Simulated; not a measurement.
### Question
BeTe (zinc blende, space group No. 216) is relaxed with plane-wave PAW PBE. What lattice parameters of the conventional cell result?

### Answer
a = 5.664 Å.

### Question
Is it a metal or does it have a gap at this level?

### Answer
A gap of 2.03 eV, indirect.

Measured, for comparison: gap (eV) 2.80 [temperature not stated; as given in arXiv:1807.05623] against 2.03; a (Å) 5.626 [temperature not stated; as given in Fabio Bernardini, Maria Peressi, Vincenzo Fiorentini, Physical review. B, Condensed matter (2000), arXiv:cond-mat/0007180] against 5.664. The calculation is for a static lattice.

Space group F-43m (zinc blende). The cell was relaxed with PBE under the symmetry of its start; of distortions, only those at the zone centre were tested. The volume moved by 30 % from the start of the relaxation. Spin–orbit coupling is left out wherever it is not named.

Potentials: the later of the program's two PAW sets.
